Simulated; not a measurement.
# AlCN+ (doublet): one geometry, many settings

What do other methods and options give for AlCN+ (doublet) at this geometry, and how long do they take?

The runs use an electronic-structure code, Gaussian basis; the settings change from run to run.

27 further runs of the same task are left out: 12 for a known fault of the program, 4 that didn't finish, 11 set aside as unsound or not needed. Runs told in other sessions of the task aren't counted.

**1. The system**

The geometry is a PBE0/def2-TZVP stationary point (not a proven minimum) of the parent state, kept for this charge and spin.

3 atoms, charge 1, spin multiplicity 2.

Atoms are counted from 1 here; the program's logs count them from 0.

Bond lengths: Al1–N2 1.793 Å, N2–C3 1.178 Å. Angles: Al1–N2–C3 180.0°.

**2. CASSCF(3,3)/STO-3G**

in.yaml

```yaml
crystal:
  periodic: [false, false, false]
  atoms:
    - {symbol: Al, position_ang: [0.000000, 0.000000, 1.587667]}
    - {symbol: N, position_ang: [0.000000, 0.000000, -0.204933]}
    - {symbol: C, position_ang: [0.000000, 0.000000, -1.382733]}
basis:
  gaussian: {orbitals: STO-3G}
total_charge: 1
magnetization: {spin_polarized: false, initial_magnetization: 1}
correlation: {active_space: {window: {electrons: 3, orbitals: 3}}}
output: {forces: true}
```

Started as:

```bash
$ dft run in.yaml --threads 1 --pin off --events-out ev --progress --plain --max-ram 2393MiB
```

Standard output:

```text
Functional definition: HF
  name "HF"
  cite "Fock, Z. Phys. 61, 126 (1930) doi:10.1007/BF01340294"
  parent pbe
  exchange = exact_x
  correlation = 0
227 factors; integrals over basis functions are off by at most 5.4e-5 eV
mean field evaluation 1: about -8975.3453 eV, gradient 2.4e1 eV
mean field evaluation 2: about -8975.3707 eV, gradient 2.4e1 eV
mean field evaluation 4: about -8977.9707 eV, gradient 2.4e0 eV
mean field evaluation 8: about -8978.0592 eV, gradient 5.6e-2 eV
mean field evaluation 16: about -8977.6889 eV, gradient 6.2e0 eV
mean field -8978.05922365 eV, -329.9375909219 hartree, gradient 1.7e-6 eV, S^2 0.750000; 2 other end points of the search recorded, 0 dependent functions left out
reference -8978.05922365 eV, -329.9375909219 hartree; 13, 12 occupied and 6, 7 virtual orbitals, 227 factors
state -8978.62637015 eV, -329.9584331715 hartree
the calculation of the forces begins
Total energy: -8978.62637015 eV, -329.9584331715 hartree
Atom 0 at     0.000000     0.000000     1.587667 Å, force    -0.000000     0.000000    -2.332580 eV/Å
Atom 1 at     0.000000     0.000000    -0.204933 Å, force    -0.000000    -0.000000     5.327951 eV/Å
Atom 2 at     0.000000     0.000000    -1.382733 Å, force     0.000000     0.000000    -2.995371 eV/Å
Dipole moment:    -0.000000    -0.000000     1.797397 e Å
```

It took 0.39 s on 1 thread of Arm Neoverse V1, shared host.

From the report: 9 determinants; active occupations 1.96, 1.00, 0.04.

**3. HF (ROHF)/6-31G**

in.yaml: that of step 2 with these lines changed.

```diff
@@ -7,6 +7,7 @@
 basis:
-  gaussian: {orbitals: STO-3G}
+  gaussian: {orbitals: 6-31G}
 total_charge: 1
 magnetization: {spin_polarized: false, initial_magnetization: 1}
-correlation: {active_space: {window: {electrons: 3, orbitals: 3}}}
-output: {forces: true}
+hamiltonian: {xc: hf}
+scf: {lower_state_search: light}
+output: {forces: true, orbitals: {seedname: orbitals}}
```

Launched as before.

Standard output (excerpt; [...] marks lines left out):

```text
Functional definition: HF
  name "HF"
  cite "Fock, Z. Phys. 61, 126 (1930) doi:10.1007/BF01340294"
  parent pbe
[...]
397 factors; integrals over basis functions are off by at most 1.8e-4 eV
[...]
mean field -9085.00762026 eV, -333.8678720052 hartree, gradient 1.7e-5 eV, S^2 0.750000; 0 other end points of the search recorded, 0 dependent functions left out
[...]
reference -9085.00762026 eV, -333.8678720052 hartree; 13, 12 occupied and 18, 19 virtual orbitals, 397 factors
Total energy: -9085.00762026 eV, -333.8678720052 hartree
Atom 0 at     0.000000     0.000000     1.587667 Å, force     0.000000     0.000000    -1.350561 eV/Å
Atom 1 at     0.000000     0.000000    -0.204933 Å, force     0.000000    -0.000000     2.941995 eV/Å
Atom 2 at     0.000000     0.000000    -1.382733 Å, force    -0.000000     0.000000    -1.591435 eV/Å
Dipole moment:     0.000000    -0.000000     1.569190 e Å
```

It took 0.4 s on 1 thread of Arm Neoverse V1, shared host.

**4. BCCD/cc-pVDZ**

in.yaml

```yaml
crystal:
  periodic: [false, false, false]
  atoms:
    - {symbol: Al, position_ang: [0.000000, 0.000000, 1.587667]}
    - {symbol: N, position_ang: [0.000000, 0.000000, -0.204933]}
    - {symbol: C, position_ang: [0.000000, 0.000000, -1.382733]}
basis:
  gaussian: {orbitals: cc-pVDZ}
total_charge: 1
magnetization: {spin_polarized: false, initial_magnetization: 1}
hamiltonian: {xc: {name: PBE0}}
correlation: {method: bccd, electrons: outside_noble_gas, diis_vectors: 4}
output: {forces: true}
```

The command is unchanged.

Standard output (excerpt; [...] marks lines left out):

```text
Functional definition: PBE0
  name "PBE0"
  cite "Adamo & Barone, J. Chem. Phys. 110, 6158 (1999) doi:10.1063/1.478522"
  cite "Perdew, Burke & Ernzerhof, Phys. Rev. Lett. 77, 3865 (1996) doi:10.1103/PhysRevLett.77.3865"
  parent pbe
[...]
453 factors; integrals over basis functions are off by at most 9.7e-4 eV
[...]
mean field -9107.38926318 eV, -334.6903822116 hartree, gradient 5.2e-6 eV, S^2 0.750000; 2 other end points of the search recorded, 0 dependent functions left out
[...]
7 core orbitals not correlated: weight in the atoms' cores, before any rotation towards them, 1.000 or more for the frozen orbitals, at most 0.000 for the correlated occupied ones
reference -9086.15566115 eV, -333.9100617298 hartree; 6, 5 occupied and 33, 34 virtual orbitals, 453 factors
second order -8.18625736 eV of doubles, -0.37167111 eV of singles
cycle   1  -7.99016824 eV  change    5.7e-1 eV  update   1.2e-1
[...]
cycle  18  -8.41473394 eV  change   -5.9e-8 eV  update   5.2e-7
[...]
Total energy: -9094.57039509 eV, -334.2192974985 hartree
Atom 0 at     0.000000     0.000000     1.587667 Å, force    -0.000000    -0.000000    -0.379001 eV/Å
Atom 1 at     0.000000     0.000000    -0.204933 Å, force    -0.000000    -0.000000     3.656182 eV/Å
Atom 2 at     0.000000     0.000000    -1.382733 Å, force     0.000000    -0.000000    -3.277181 eV/Å
Dipole moment:     0.000000     0.000000     1.512733 e Å
```

Run time: 9 s. Hardware: 1 thread of Arm Neoverse V1, shared host.

From the report: correlation -8.4147 eV; largest double amplitude 0.06.

**5. CCSDT on ROHF/cc-pVDZ**

in.yaml: that of step 4 with these lines changed.

```diff
@@ -10,4 +10,3 @@
 magnetization: {spin_polarized: false, initial_magnetization: 1}
-hamiltonian: {xc: {name: PBE0}}
-correlation: {method: bccd, electrons: outside_noble_gas, diis_vectors: 4}
-output: {forces: true}
+correlation: {method: ccsdt, electrons: outside_noble_gas}
+scf: {omitted_lower_state_checks: [cluster_reference]}
```

Same command.

Standard output (excerpt; [...] marks lines left out):

```text
Functional definition: HF
  name "HF"
  cite "Fock, Z. Phys. 61, 126 (1930) doi:10.1007/BF01340294"
  parent pbe
[...]
840 factors; integrals over basis functions are off by at most 2.1e-7 eV
[...]
mean field -9086.81775308 eV, -333.9343931596 hartree, gradient 1.5e-6 eV, S^2 0.750000; 1 other end points of the search recorded, 0 dependent functions left out
7 core orbitals not correlated: weight in the atoms' cores, before any rotation towards them, 1.000 or more for the frozen orbitals, at most 0.000 for the correlated occupied ones
reference -9086.81775308 eV, -333.9343931596 hartree; 6, 5 occupied and 33, 34 virtual orbitals, 840 factors
second order -7.40863663 eV of doubles, -0.00742828 eV of singles
cycle   1  -7.43989299 eV  change   -2.4e-2 eV  update   1.1e-1
[...]
cycle  23  -8.23796324 eV  change    2.6e-7 eV  update   3.6e-7
Total energy: -9095.05571632 eV, -334.2371327246 hartree
Checks for a lower state left out: cluster_reference
```

Wall time 15 s (1 thread of Arm Neoverse V1, shared host).

From the report: correlation -8.2380 eV; T1 0.045; largest double amplitude 0.07.

**6. CCSDT(Q)/STO-3G**

in.yaml

```yaml
crystal:
  periodic: [false, false, false]
  atoms:
    - {symbol: Al, position_ang: [0.000000, 0.000000, 1.587667]}
    - {symbol: N, position_ang: [0.000000, 0.000000, -0.204933]}
    - {symbol: C, position_ang: [0.000000, 0.000000, -1.382733]}
basis:
  gaussian: {orbitals: STO-3G}
total_charge: 1
magnetization: {spin_polarized: true, initial_magnetization: 1}
hamiltonian: {xc: {name: r2SCAN}}
correlation: {method: ccsdt_q, electrons: all, diis_vectors: 4}
```

Launched as before.

Standard output (excerpt; [...] marks lines left out):

```text
Functional definition: r2SCAN
  name "r2SCAN"
  cite "Furness, Kaplan, Ning, Perdew & Sun, J. Phys. Chem. Lett. 11, 8208 (2020) doi:10.1021/acs.jpclett.0c02405"
  cite "Furness, Kaplan, Ning, Perdew & Sun, J. Phys. Chem. Lett. 11, 9248 (2020) doi:10.1021/acs.jpclett.0c03077"
  parent r2scan
[...]
322 factors; integrals over basis functions are off by at most 2.9e-8 eV
[...]
mean field -9001.86185845 eV, -330.8123216168 hartree, gradient 1.2e-6 eV, S^2 0.753631; 3 other end points of the search recorded, 0 dependent functions left out
reference -8977.32406550 eV, -329.9105743582 hartree; 13, 12 occupied and 6, 7 virtual orbitals, 322 factors
second order -4.87355148 eV of doubles, -0.34054814 eV of singles
cycle   1  -4.67273366 eV  change   -2.6e-1 eV  update   8.9e-2
[...]
cycle  23  -5.39435976 eV  change   -5.7e-7 eV  update   6.5e-7
perturbative correction -0.04387828 eV, -0.0016124971 hartree
WARN: these amplitudes may be one of several solutions (largest doubles amplitude 0.10, level shift 4.26 eV)
Total energy: -8982.76230354 eV, -330.1104259201 hartree
```

Run time: 25 s. Hardware: 1 thread of Arm Neoverse V1, shared host; peak memory 0.59 GiB.

From the report: ⟨S²⟩ of the determinant 0.754 (pure doublet: 0.75); correlation -5.4382 eV; T1 0.015; largest double amplitude 0.10. The orbitals are Kohn-Sham ones, so correlation energy and T1 don't compare with those on Hartree-Fock orbitals. The report flags that the cluster equations may have other roots.

**7. The runs in one table**

Where basis and cores are those of an earlier UCCSDT(Q)/cc-pVDZ run (-9095.0960 eV), and the records show the same count of frozen orbitals and kind of state, the miss against it is given; a blank cell means that this couldn't be shown. † marks a result that the program doubts.

```csv
level,correlated,functions,energy (eV),from UCCSDT(Q) (meV),time
"CASSCF(3,3)/STO-3G",,19,-8978.6264,,0.39 s
HF (ROHF)/6-31G,,31,-9085.0076,,0.4 s
BCCD/cc-pVDZ (on PBE0 orbitals),outside noble gas,46,-9094.5704,525.6,9 s
CCSDT on ROHF/cc-pVDZ,outside noble gas,46,-9095.0557,40.2,15 s
CCSDT(Q)/STO-3G (on r2SCAN orbitals) †,all,19,-8982.7623,,25 s
```

**8. Outcome**

| quantity | value |
| --- | --- |
| runs | 5 |
| quickest | CASSCF(3,3)/STO-3G, 0.39 s |
| slowest | CCSDT(Q)/STO-3G (on r2SCAN orbitals) †, 25 s |

**Reading.** Total energies in different bases, with other cores or another treatment of relativity can't be set against each other. CCSDT(Q)/STO-3G (on r2SCAN orbitals) † took 64 times as long as CASSCF(3,3)/STO-3G; the jobs differ in more than the method. Among the correlated runs with a miss given, it spans +40 to +526 meV. Cores frozen from Kohn-Sham orbitals shift the total energy.
